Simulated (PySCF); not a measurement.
# CO2: electronic structure in real space

For CO2, the scripts below see where an electron leaves and enters, analyse its density (charges, bond critical points, surface potential), localise its valence orbitals, treat its π system by CASSCF and NEVPT2 and pull one bond apart with RHF, UHF and CASSCF.

Method: levels as typed in each script, gas phase, geometry from GFN2-xTB; program: PySCF 2.14.0.

### Step 1. The starting structure

SMILES `O=C=O`, 3 atoms, charge 0, spin multiplicity 1.

Bond lengths: O1–C2 1.144 Å, C2–O3 1.144 Å. Angles: O1–C2–O3 180.0°.

As a file:

| atom | x (Å) | y (Å) | z (Å) |
| --- | --- | --- | --- |
| O1 | -1.1437 | 0.0001 | 0.0000 |
| C2 | 0.0000 | -0.0001 | 0.0000 |
| O3 | 1.1437 | 0.0001 | 0.0000 |

### Step 2. Removing and adding an electron (LDA (SVWN)/6-311g**)

Input file input.py:

```python
import numpy as np
from pyscf import gto, scf, dft
from pyscf.scf import atom_ks, atom_hf
from scipy.linalg import block_diag

def solve(mol, dm0=None, hcore=None):
    mf = (dft.UKS if mol.spin else dft.RKS)(mol, xc='svwn')
    mf.grids.level = 3
    mf = mf.density_fit(auxbasis='def2-universal-jkfit')
    mf.conv_tol, mf.max_cycle = 1e-8, 80
    if hcore is not None:
        mf.get_hcore = lambda *args: hcore
    mf.kernel(dm0)
    if not mf.converged:
        mf = mf.newton().run(mf.mo_coeff, mf.mo_occ, max_cycle=30)
    assert mf.converged, 'SCF not converged'
    return mf

mol = gto.M(atom='''
O     -1.14366     0.00005     0.00000
C      0.00000    -0.00013     0.00000
O      1.14366     0.00005     0.00000
''', basis='6-311g**', charge=0, spin=0, verbose=4)
mf = solve(mol)
out = dict(e0=mf.e_tot, dm0=mf.make_rdm1(), c=mf.mo_coeff, occ=mf.mo_occ, eps=mf.mo_energy)
for name, dq, spin in [('cation', 1, 1), ('anion', -1, 1)]:
    ion = mol.copy().set(charge=mol.charge + dq, spin=spin).build()
    mi = solve(ion)
    if spin and dq > 0 and mol.nao < 130:
        c, _, stable, _ = mi.stability(return_status=True)
        if not stable:
            mi = solve(ion, mi.make_rdm1(c, mi.mo_occ))
    print(name, 'vertical energy change / eV', (mi.e_tot - mf.e_tot) * 27.211386)
    out.update({'e_' + name: mi.e_tot, 'dm_' + name: mi.make_rdm1(), 's2_' + name: mi.spin_square()[0], 'eps_' + name: mi.mo_energy, 'occ_' + name: mi.mo_occ})
# spherically averaged free atoms, for the promolecule
atm = atom_ks.get_atm_nrks(mol, xc='svwn')
pro = block_diag(*[(atm[a[0]][2] * atm[a[0]][3]) @ atm[a[0]][2].T for a in mol._atom])
np.savez('result.npz', pro=pro, **out)
```

Command:

```
> OMP_NUM_THREADS=1 python input.py
```

Output:

```text
[ENV] PYSCF_TMPDIR <dir>
[ENV] PYSCF_MAX_MEMORY 1650
[INPUT] verbose = 4
[INPUT] num. atoms = 3
[INPUT] num. electrons = 22
[INPUT] charge = 0
[INPUT] spin (= nelec alpha-beta = 2S) = 0
[INPUT] symmetry False subgroup None
[INPUT] Mole.unit = angstrom
[INPUT] Symbol           X                Y                Z      unit          X                Y                Z       unit  Magmom
[INPUT]  1 O     -1.143660000000   0.000050000000   0.000000000000 AA   -2.161204179620   0.000094486306   0.000000000000 Bohr   0.0
[INPUT]  2 C      0.000000000000  -0.000130000000   0.000000000000 AA    0.000000000000  -0.000245664396   0.000000000000 Bohr   0.0
[INPUT]  3 O      1.143660000000   0.000050000000   0.000000000000 AA    2.161204179620   0.000094486306   0.000000000000 Bohr   0.0

nuclear repulsion = 59.2262406384354
number of shells = 24
number of NR pGTOs = 93
number of NR cGTOs = 54
basis = 6-311g**
ecp = {}

******** <class 'pyscf.df.df_jk.DFRKS'> ********
method = DFRKS
initial guess = minao
damping factor = 0
level_shift factor = 0
DIIS = <class 'pyscf.scf.diis.CDIIS'>
diis_start_cycle = 1
diis_space = 8
diis_damp = 0
SCF conv_tol = 1e-08
SCF conv_tol_grad = None
SCF max_cycles = 80
direct_scf = False
XC library pyscf.dft.libxc version 7.0.0
    S. Lehtola, C. Steigemann, M. J.T. Oliveira, and M. A.L. Marques.,  SoftwareX 7, 1–5 (2018)
XC functionals = svwn
    P. A. M. Dirac.,  Math. Proc. Cambridge Philos. Soc. 26, 376 (1930)
    F. Bloch.,  Z. Phys. 57, 545 (1929)
    S. H. Vosko, L. Wilk, and M. Nusair.,  Can. J. Phys. 58, 1200 (1980)
radial grids:
    Treutler-Ahlrichs [JCP 102, 346 (1995); DOI:10.1063/1.469408] (M4) radial grids

becke partition: Becke, JCP 88, 2547 (1988); DOI:10.1063/1.454033
pruning grids: <function nwchem_prune at 0x7ae7f8f9f740>
grids dens level: 3
symmetrized grids: False
atomic radii adjust function: <function treutler_atomic_radii_adjust at 0x7ae7f8f9fce0>
small_rho_cutoff = 0
Set gradient conv threshold to 0.0001
Initial guess from minao.
tot grids = 42288
init E= -187.778223195812
[... the frontier-level lines of each cycle are left out ...]
cycle= 1 E= -187.094586931099  delta_E= 0.684  |g|= 0.935  |ddm|= 1.76
cycle= 2 E= -186.579562384642  delta_E= 0.515  |g|= 1.96  |ddm|= 1.24
cycle= 3 E= -187.240383503349  delta_E= -0.661  |g|= 0.0937  |ddm|= 0.873
cycle= 4 E= -187.241967341986  delta_E= -0.00158  |g|= 0.0347  |ddm|= 0.0886
cycle= 5 E= -187.242208913129  delta_E= -0.000242  |g|= 0.00189  |ddm|= 0.0226
cycle= 6 E= -187.242209453695  delta_E= -5.41e-07  |g|= 0.000258  |ddm|= 0.00089
cycle= 7 E= -187.242209465065  delta_E= -1.14e-08  |g|= 2.24e-05  |ddm|= 0.000116
cycle= 8 E= -187.242209465157  delta_E= -9.19e-11  |g|= 4.13e-07  |ddm|= 9.97e-06
Extra cycle  E= -187.242209465157  delta_E= -2.56e-13  |g|= 5.37e-07  |ddm|= 4.27e-07
converged SCF energy = -187.242209465157

******** <class 'pyscf.df.df_jk.DFUKS'> ********
method = DFUKS
initial guess = minao
damping factor = 0
level_shift factor = 0
DIIS = <class 'pyscf.scf.diis.CDIIS'>
diis_start_cycle = 1
diis_space = 8
diis_damp = 0
SCF conv_tol = 1e-08
SCF conv_tol_grad = None
SCF max_cycles = 80
direct_scf = False
number electrons alpha = 11  beta = 10
XC library pyscf.dft.libxc version 7.0.0
    S. Lehtola, C. Steigemann, M. J.T. Oliveira, and M. A.L. Marques.,  SoftwareX 7, 1–5 (2018)
XC functionals = svwn
    P. A. M. Dirac.,  Math. Proc. Cambridge Philos. Soc. 26, 376 (1930)
    F. Bloch.,  Z. Phys. 57, 545 (1929)
    S. H. Vosko, L. Wilk, and M. Nusair.,  Can. J. Phys. 58, 1200 (1980)
radial grids:
    Treutler-Ahlrichs [JCP 102, 346 (1995); DOI:10.1063/1.469408] (M4) radial grids

becke partition: Becke, JCP 88, 2547 (1988); DOI:10.1063/1.454033
pruning grids: <function nwchem_prune at 0x7ae7f8f9f740>
grids dens level: 3
symmetrized grids: False
atomic radii adjust function: <function treutler_atomic_radii_adjust at 0x7ae7f8f9fce0>
small_rho_cutoff = 0
Set gradient conv threshold to 0.0001
tot grids = 42288
init E= -187.778223195812



cycle= 1 E= -186.653608891554  delta_E= 1.12  |g|= 0.413  |ddm|= 1.28
cycle= 2 E= -186.405905971867  delta_E= 0.248  |g|= 0.953  |ddm|= 0.968
cycle= 3 E= -186.72411099068  delta_E= -0.318  |g|= 0.0723  |ddm|= 0.421
cycle= 4 E= -186.724501117367  delta_E= -0.00039  |g|= 0.0662  |ddm|= 0.677



cycle= 5 E= -186.725573318792  delta_E= -0.00107  |g|= 0.0422  |ddm|= 0.677



cycle= 6 E= -186.725442677234  delta_E= 0.000131  |g|= 0.0452  |ddm|= 0.677



cycle= 7 E= -186.725647825521  delta_E= -0.000205  |g|= 0.0399  |ddm|= 0.676


...
cycle= 75 E= -187.065448637051  delta_E= 5.79e-05  |g|= 0.115  |ddm|= 1.25
cycle= 76 E= -187.071712665315  delta_E= -0.00626  |g|= 0.0767  |ddm|= 4.59
cycle= 77 E= -187.073652647165  delta_E= -0.00194  |g|= 0.0597  |ddm|= 0.77
cycle= 78 E= -187.074581867196  delta_E= -0.000929  |g|= 0.0564  |ddm|= 2.35
cycle= 79 E= -187.073960273849  delta_E= 0.000622  |g|= 0.0562  |ddm|= 1.26
cycle= 80 E= -187.074601466263  delta_E= -0.000641  |g|= 0.0491  |ddm|= 0.304
SCF not converged.
SCF energy = -187.074601466263 after 80 cycles  <S^2> = 0.75061031  2S+1 = 2.0006102

******** <class 'pyscf.soscf.newton_ah.SecondOrderDFUKS'> ********
method = SecondOrderDFUKS
initial guess = minao
damping factor = 0
level_shift factor = 0
DIIS = <class 'pyscf.scf.diis.CDIIS'>
diis_start_cycle = 1
diis_space = 8
diis_damp = 0
SCF conv_tol = 1e-08
SCF conv_tol_grad = None
SCF max_cycles = 30
direct_scf = False
number electrons alpha = 12  beta = 11
XC library pyscf.dft.libxc version 7.0.0
    S. Lehtola, C. Steigemann, M. J.T. Oliveira, and M. A.L. Marques.,  SoftwareX 7, 1–5 (2018)
XC functionals = svwn
    P. A. M. Dirac.,  Math. Proc. Cambridge Philos. Soc. 26, 376 (1930)
    F. Bloch.,  Z. Phys. 57, 545 (1929)
    S. H. Vosko, L. Wilk, and M. Nusair.,  Can. J. Phys. 58, 1200 (1980)
radial grids:
    Treutler-Ahlrichs [JCP 102, 346 (1995); DOI:10.1063/1.469408] (M4) radial grids

becke partition: Becke, JCP 88, 2547 (1988); DOI:10.1063/1.454033
pruning grids: <function nwchem_prune at 0x7ae7f8f9f740>
grids dens level: 3
symmetrized grids: False
atomic radii adjust function: <function treutler_atomic_radii_adjust at 0x7ae7f8f9fce0>
small_rho_cutoff = 0
******** <class 'pyscf.df.df_jk.DFUKS'> Newton solver flags ********
SCF tol = 1e-08
conv_tol_grad = None
max. SCF cycles = 30
direct_scf = False
max_cycle_inner = 12
max_stepsize = 0.05
ah_start_tol = 1e+09
ah_level_shift = 0
ah_conv_tol = 1e-12
ah_lindep = 1e-14
ah_start_cycle = 1
ah_max_cycle = 40
ah_grad_trust_region = 2.5
kf_interval = 4
kf_trust_region = 5
canonicalization = True
Set conv_tol_grad to 0.0001
Initial guess E= -187.074601466263  |g|= 0.0490816
macro= 0  E= -187.075958432494  delta_E= -0.00135697  |g|= 0.0490816  2 KF 8 JK
macro= 1  E= -187.076132921331  delta_E= -0.000174489  |g|= 0.000295424  3 KF 13 JK
macro= 2  E= -187.076132921489  delta_E= -1.58764e-10  |g|= 3.32538e-05  1 KF 2 JK
Canonicalize SCF orbitals
macro X = 3  E=-187.076132921489  |g|= 3.32538e-05  total 7 KF 27 JK


converged SCF energy = -187.076132921489  <S^2> = 0.7507723  2S+1 = 2.0007721
anion vertical energy change / eV 4.519172935296525
Spherically averaged atomic KS for {'O', 'C'}

******** <class 'pyscf.scf.atom_ks.AtomSphAverageRKS'> ********
method = AtomSphAverageRKS
initial guess = vsap
damping factor = 0
level_shift factor = 0
diis_start_cycle = 1
diis_space = 12
SCF conv_tol = 1e-09
SCF conv_tol_grad = None
SCF max_cycles = 50
direct_scf = True
direct_scf_tol = 1e-13
XC library pyscf.dft.libxc version 7.0.0
    S. Lehtola, C. Steigemann, M. J.T. Oliveira, and M. A.L. Marques.,  SoftwareX 7, 1–5 (2018)
XC functionals = svwn
    P. A. M. Dirac.,  Math. Proc. Cambridge Philos. Soc. 26, 376 (1930)
    F. Bloch.,  Z. Phys. 57, 545 (1929)
    S. H. Vosko, L. Wilk, and M. Nusair.,  Can. J. Phys. 58, 1200 (1980)
radial grids:
    Treutler-Ahlrichs [JCP 102, 346 (1995); DOI:10.1063/1.469408] (M4) radial grids

becke partition: Becke, JCP 88, 2547 (1988); DOI:10.1063/1.454033
pruning grids: <function nwchem_prune at 0x7ae7f8f9f740>
grids dens level: 3
symmetrized grids: False
atomic radii adjust function: <function treutler_atomic_radii_adjust at 0x7ae7f8f9fce0>
User specified grid scheme (100, 434)
small_rho_cutoff = 0
Set gradient conv threshold to 3.16228e-05
tot grids = 24752
init E= -15.2304892171562
cycle= 1 E= -15.2305006333838  delta_E= -1.14e-05  |g|=    0  |ddm|= 0.0293
cycle= 2 E= -15.2304902866443  delta_E= 1.03e-05  |g|=    0  |ddm|= 0.0274
cycle= 3 E= -15.2306119535503  delta_E= -0.000122  |g|=    0  |ddm|= 0.0137
cycle= 4 E= -15.2306119485628  delta_E= 4.99e-09  |g|=    0  |ddm|= 0.000609
cycle= 5 E= -15.2306120088581  delta_E= -6.03e-08  |g|=    0  |ddm|= 0.000318
cycle= 6 E= -15.2306120088541  delta_E= 4.05e-12  |g|=    0  |ddm|= 1.46e-05
Extra cycle  E= -15.2306120088509  delta_E= 3.15e-12  |g|=    0  |ddm|= 1.54e-05
Atomic HF for atom  O  converged. SCF energy = -15.2306120088509

******** <class 'pyscf.scf.atom_ks.AtomSphAverageRKS'> ********
method = AtomSphAverageRKS
initial guess = vsap
damping factor = 0
level_shift factor = 0
diis_start_cycle = 1
diis_space = 12
SCF conv_tol = 1e-09
SCF conv_tol_grad = None
SCF max_cycles = 50
direct_scf = True
direct_scf_tol = 1e-13
XC library pyscf.dft.libxc version 7.0.0
    S. Lehtola, C. Steigemann, M. J.T. Oliveira, and M. A.L. Marques.,  SoftwareX 7, 1–5 (2018)
XC functionals = svwn
    P. A. M. Dirac.,  Math. Proc. Cambridge Philos. Soc. 26, 376 (1930)
    F. Bloch.,  Z. Phys. 57, 545 (1929)
    S. H. Vosko, L. Wilk, and M. Nusair.,  Can. J. Phys. 58, 1200 (1980)
radial grids:
    Treutler-Ahlrichs [JCP 102, 346 (1995); DOI:10.1063/1.469408] (M4) radial grids

becke partition: Becke, JCP 88, 2547 (1988); DOI:10.1063/1.454033
pruning grids: <function nwchem_prune at 0x7ae7f8f9f740>
grids dens level: 3
symmetrized grids: False
atomic radii adjust function: <function treutler_atomic_radii_adjust at 0x7ae7f8f9fce0>
User specified grid scheme (100, 434)
small_rho_cutoff = 0
Set gradient conv threshold to 3.16228e-05
tot grids = 24752
init E= 21.8325322103534
cycle= 1 E= 21.8198383719984  delta_E= -0.0127  |g|=    0  |ddm|= 0.523
cycle= 2 E= 21.8145359473621  delta_E= -0.0053  |g|=    0  |ddm|= 0.37
cycle= 3 E= 21.8081749849858  delta_E= -0.00636  |g|=    0  |ddm|= 0.185
cycle= 4 E= 21.8080823420994  delta_E= -9.26e-05  |g|=    0  |ddm|= 0.0485
cycle= 5 E= 21.8079730336601  delta_E= -0.000109  |g|=    0  |ddm|= 0.0242
cycle= 6 E= 21.8079714651742  delta_E= -1.57e-06  |g|=    0  |ddm|= 0.0063
cycle= 7 E= 21.807969621588  delta_E= -1.84e-06  |g|=    0  |ddm|= 0.00315
cycle= 8 E= 21.8079695951148  delta_E= -2.65e-08  |g|=    0  |ddm|= 0.000818
cycle= 9 E= 21.8079695640165  delta_E= -3.11e-08  |g|=    0  |ddm|= 0.000409
cycle= 10 E= 21.8079695635698  delta_E= -4.47e-10  |g|=    0  |ddm|= 0.000106
Extra cycle  E= 21.807969563325  delta_E= -2.45e-10  |g|=    0  |ddm|= 7.87e-05
Atomic HF for atom  C  converged. SCF energy = 21.807969563325
```

Wall time 26 s (1 thread of Intel Xeon Platinum 8488C (Sapphire Rapids), shared host); peak memory 0.17 GiB.

The free atoms at the end serve only for the promolecule density; their printed energies are not used.

(Part 1 of 4 ends here.)
